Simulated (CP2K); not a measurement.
# PBE/DZVP-MOLOPT-SR-GTH (core potential) run of C6H6 (fulvene)

Aim: the vertical ionisation energy of C6H6 (fulvene) at PBE/DZVP-MOLOPT-SR-GTH (core potential), from 2 runs. 

Program for the calculation: CP2K 2026.2.

1 further run of the same task is left out (set aside as unsound or not needed).

**What was measured.**

From NIST CCCBDB, for the gas: dipole moment 0.42 D.

The runs below are set against these values where they give the same quantity.

### Step 1. The structure to begin with

C6H6: 12 atoms, total charge 0, spin state singlet. SMILES: `C=C1C=CC=C1`. The shape is that of a PBE0-D4/def2-TZVP optimisation.

Bond lengths: C1–C2 1.336 Å, C2–C3 1.465 Å, C3–C4 1.346 Å, C4–C5 1.466 Å, C2–C6 1.465 Å, C5–C6 1.346 Å, C1–H7 1.084 Å, C1–H8 1.084 Å, C3–H9 1.081 Å, C4–H10 1.082 Å, C5–H11 1.082 Å, C6–H12 1.081 Å. Some angles: C1–C2–C3 126.8°, C1–C2–C6 126.8°, C3–C2–C6 106.3°, C2–C3–C4 107.8°, C3–C4–C5 109.0°, C4–C5–C6 109.0°, C2–C6–C5 107.8°, C2–C1–H7 121.3°, C2–C1–H8 121.3°, C2–C3–H9 124.6°.

### Step 2. A single-point energy at PBE/DZVP-MOLOPT-SR-GTH (core potential)

mol.inp reads:

```
&FORCE_EVAL
  METHOD Quickstep
  &DFT
    BASIS_SET_FILE_NAME BASIS_MOLOPT
    POTENTIAL_FILE_NAME GTH_POTENTIALS
    CHARGE 0
    MULTIPLICITY 1
    &QS
      METHOD GPW
      EPS_DEFAULT 1.0E-10
    &END QS
    &MGRID
      CUTOFF 400
      REL_CUTOFF 50
      NGRIDS 4
    &END MGRID
    &POISSON
      PERIODIC NONE
      POISSON_SOLVER MULTIPOLE
    &END POISSON
    &SCF
      SCF_GUESS ATOMIC
      EPS_SCF 1.0E-06
      MAX_SCF 100
      ADDED_MOS 3
      &DIAGONALIZATION
        ALGORITHM STANDARD
      &END DIAGONALIZATION
      &MIXING
        METHOD DIRECT_P_MIXING
        ALPHA 0.4
      &END MIXING
    &END SCF
    &XC
      &XC_FUNCTIONAL PBE
      &END XC_FUNCTIONAL
    &END XC
    &PRINT
      &MOMENTS
        PERIODIC F
        REFERENCE COM
        MAX_MOMENT 1
      &END MOMENTS
      &MO ON
        ENERGIES T
        OCCUPATION_NUMBERS T
        NDIGITS 6
        &EACH
          QS_SCF 0
        &END EACH
        ADD_LAST NUMERIC
      &END MO
      &HIRSHFELD OFF
      &END HIRSHFELD
    &END PRINT
  &END DFT
  &SUBSYS
    &CELL
      ABC [angstrom] 10.1 11.4 11.1
      PERIODIC NONE
    &END CELL
    &COORD
      C     -0.818100    -1.597600     0.906600
      C     -0.269900    -0.537800     0.305500
      C      0.652900     0.430400     0.902600
      C      0.964800     1.337500    -0.041700
      C      0.261500     0.997400    -1.282700
      C     -0.471600    -0.113400    -1.081700
      H     -1.493400    -2.259800     0.376500
      H     -0.605400    -1.830200     1.944100
      H      1.002400     0.394600     1.924400
      H      1.624900     2.186300     0.076600
      H      0.333200     1.561600    -2.202900
      H     -1.104400    -0.624200    -1.793300
    &END COORD
    &TOPOLOGY
      &CENTER_COORDINATES
      &END CENTER_COORDINATES
    &END TOPOLOGY
    &KIND C
      BASIS_SET DZVP-MOLOPT-SR-GTH-q4
      POTENTIAL GTH-PBE-q4
    &END KIND
    &KIND H
      BASIS_SET DZVP-MOLOPT-SR-GTH-q1
      POTENTIAL GTH-PBE-q1
    &END KIND
  &END SUBSYS
&END FORCE_EVAL

&GLOBAL
  PROJECT mol
  RUN_TYPE ENERGY
  PRINT_LEVEL MEDIUM
&END GLOBAL
```

The run is started by

```
$ OMP_NUM_THREADS=1 cp2k.psmp -i mol.inp > mol.out 2>&1
```

Log:

```text
CP2K| version string:                                       CP2K version 2026.2
[...]
 GLOBAL| Method name                                                        CP2K
[...]
 GLOBAL| Run type                                                         ENERGY
[...]
 DFT| Spin restricted Kohn-Sham (RKS) calculation                            RKS
 DFT| Multiplicity                                                             1
[...]
 DFT| Charge                                                                   0
[...]
 FUNCTIONAL| PBE:
 QS| Method:                                                                 GPW
[...]
 QS| Density cutoff [a.u.]:                                                200.0
[...]
 QS| Relative density cutoff [a.u.]:                                        25.0
[...]
                             - Atoms:                                         12
[...]
                             - Spherical basis functions:                    108
[...]
 Number of electrons:                                                         30
[...]
     1 P_Mix/Diag. 0.40E+00    1.8     0.90151450       -36.4568570499 -3.65E+01
[...]
    15 DIIS/Diag.  0.33E-06    2.1     0.00000036       -37.6289539054 -5.31E-12
  *** SCF run converged in    15 steps ***
[...]
  Overlap energy of the core charge distribution:               0.00000463756138
  Self energy of the core charge distribution:                -88.47289131380762
  Core Hamiltonian energy:                                     28.08107564420836
  Hartree energy:                                              35.34190899329261
  Exchange-correlation energy:                                -12.57905186661389
  Total energy:                                               -37.62895390535916
[...]
                     Mulliken Population Analysis
 #  Atom  Element  Kind  Atomic population                           Net charge
       1     C        1          4.091930                             -0.091930
       2     C        1          3.990977                              0.009023
       3     C        1          4.066807                             -0.066807
       4     C        1          4.055825                             -0.055825
       5     C        1          4.056172                             -0.056172
       6     C        1          4.066683                             -0.066683
       7     H        2          0.939555                              0.060445
       8     H        2          0.939722                              0.060278
       9     H        2          0.949227                              0.050773
      10     H        2          0.946933                              0.053067
      11     H        2          0.947077                              0.052923
      12     H        2          0.949092                              0.050908
[...]
  Dipole moment [Debye]
    X= -0.2464792E+00 Y= -0.4717897E+00 Z=  0.2673249E+00  Total=      0.5956510
 ENERGY| Total FORCE_EVAL ( QS ) energy [hartree]            -37.628953905359161
[...]
```

It took 32 s on 1 thread of Arm Neoverse V1, shared host; peak memory 0.96 GiB.

### Step 3. The doublet cation at the same level

run.inp reads:

```
&GLOBAL
  PROJECT run
  RUN_TYPE ENERGY
  PRINT_LEVEL MEDIUM
&END

&FORCE_EVAL
  METHOD QS
  &DFT
    BASIS_SET_FILE_NAME BASIS_MOLOPT
    POTENTIAL_FILE_NAME GTH_POTENTIALS
    CHARGE 1
    MULTIPLICITY 2
    UKS T
    ! Quickstep
    &QS
      METHOD GPW
      EPS_DEFAULT 1.0E-10
    &END
    ! plane-wave cutoff in Ry
    &MGRID
      CUTOFF 400
      REL_CUTOFF 50
      NGRIDS 4
    &END
    ! no periodic images
    &POISSON
      PERIODIC NONE
      POISSON_SOLVER MULTIPOLE
    &END
    &SCF
      SCF_GUESS ATOMIC
      EPS_SCF 1.0E-06
      MAX_SCF 40
      &OT ON
        MINIMIZER DIIS
        PRECONDITIONER FULL_SINGLE_INVERSE
      &END
      &OUTER_SCF
        EPS_SCF 1.0E-06
        MAX_SCF 10
      &END
    &END
    &XC
      &XC_FUNCTIONAL PBE
      &END
    &END
    &PRINT
      &MOMENTS
        PERIODIC F
        REFERENCE COM
        MAX_MOMENT 1
      &END
      &MO_CUBES
        NLUMO 5
        NHOMO -1
        WRITE_CUBE F
      &END
      &HIRSHFELD OFF
      &END
    &END
  &END
  &SUBSYS
    &CELL
      ABC [angstrom] 10.1 11.4 11.1
      PERIODIC NONE
    &END
    &COORD
      C     -0.818100    -1.597600     0.906600
      C     -0.269900    -0.537800     0.305500
      C      0.652900     0.430400     0.902600
      C      0.964800     1.337500    -0.041700
      C      0.261500     0.997400    -1.282700
      C     -0.471600    -0.113400    -1.081700
      H     -1.493400    -2.259800     0.376500
      H     -0.605400    -1.830200     1.944100
      H      1.002400     0.394600     1.924400
      H      1.624900     2.186300     0.076600
      H      0.333200     1.561600    -2.202900
      H     -1.104400    -0.624200    -1.793300
    &END
    &TOPOLOGY
      &CENTER_COORDINATES
      &END
    &END
    &KIND C
      BASIS_SET DZVP-MOLOPT-SR-GTH-q4
      POTENTIAL GTH-PBE-q4
    &END
    &KIND H
      BASIS_SET DZVP-MOLOPT-SR-GTH-q1
      POTENTIAL GTH-PBE-q1
    &END
  &END
&END
```

The run is started by

```
$ OMP_NUM_THREADS=1 cp2k.psmp -i run.inp > run.out 2>&1
```

Log:

```text
CP2K| version string:                                       CP2K version 2026.2
[...]
 GLOBAL| Method name                                                        CP2K
[...]
 GLOBAL| Run type                                                         ENERGY
[...]
 DFT| Spin unrestricted (spin-polarized) Kohn-Sham calculation               UKS
 DFT| Multiplicity                                                             2
[...]
 DFT| Charge                                                                   1
[...]
 FUNCTIONAL| PBE:
 QS| Method:                                                                 GPW
[...]
 QS| Density cutoff [a.u.]:                                                200.0
[...]
 QS| Relative density cutoff [a.u.]:                                        25.0
[...]
                             - Atoms:                                         12
[...]
                             - Spherical basis functions:                    108
[...]
 Number of electrons:                                                         15
[...]
     1 OT DIIS     0.80E-01    3.1     0.07179844       -33.7462733968 -3.37E+01
[...]
     7 OT DIIS     0.80E-01    3.5     0.00000078       -37.3252753391 -8.94E-10
  *** SCF run converged in     7 steps ***
[...]
  Overlap energy of the core charge distribution:               0.00000463756138
  Self energy of the core charge distribution:                -88.47289131380762
  Core Hamiltonian energy:                                     27.76712510860008
  Hartree energy:                                              35.64342157614721
  Exchange-correlation energy:                                -12.26293534755687
  Total energy:                                               -37.32527533905582
[...]
                     Mulliken Population Analysis
 #  Atom  Element  Kind  Atomic population (alpha,beta) Net charge  Spin moment
       1     C        1         1.958606     2.000825     0.040568    -0.042219
       2     C        1         1.961120     1.995748     0.043131    -0.034628
       3     C        1         2.162416     1.728520     0.109063     0.433896
       4     C        1         2.019591     1.900604     0.079804     0.118987
       5     C        1         2.019587     1.900650     0.079763     0.118937
       6     C        1         2.162381     1.728578     0.109041     0.433803
       7     H        2         0.455754     0.455644     0.088602     0.000110
       8     H        2         0.455815     0.455703     0.088481     0.000112
       9     H        2         0.449420     0.459941     0.090639    -0.010520
      10     H        2         0.452932     0.456909     0.090159    -0.003977
      11     H        2         0.453003     0.456979     0.090017    -0.003976
      12     H        2         0.449373     0.459898     0.090729    -0.010526
[...]
  Dipole moment [Debye]
    X= -0.2070596E-01 Y= -0.4149474E-01 Z=  0.2349504E-01  Total=      0.0519862
[...]
 HOMO - LUMO gap [eV] :    1.096849
 ENERGY| Total FORCE_EVAL ( QS ) energy [hartree]            -37.325275339055821
[...]
```

Wall time 2.7 min (1 thread of Arm Neoverse V1, shared host); peak memory 1.2 GiB.

### Step 4. Outcome

Level: PBE/DZVP-MOLOPT-SR-GTH (core potential).

| quantity | value |
| --- | --- |
| singlet C6H6: total energy | -37.62895 Eh |
| singlet C6H6: dipole moment | 0.60 D |
| singlet C6H6: HOMO energy | -5.24 eV |
| singlet C6H6: LUMO energy | -2.66 eV |
| singlet C6H6: HOMO–LUMO gap | 2.58 eV |
| doublet cation: total energy | -37.32528 Eh |
| doublet cation: HOMO energy (highest over α and β) | -12.34 eV |
| doublet cation: LUMO energy (lowest over α and β) | -11.25 eV |
| doublet cation: ⟨S²⟩ | 0.759 |
| vertical ionisation energy (to the doublet cation) | 8.264 eV |

Removing an electron at fixed nuclei costs 8.26 eV (797 kJ/mol). The negative HOMO energy of the first species, 5.24 eV, lies 3.03 eV below that difference. At PBE/DZVP-MOLOPT-SR-GTH: The measured dipole moment is 0.42 D (NIST CCCBDB); the computed value is 0.18 D (42 %) too high.
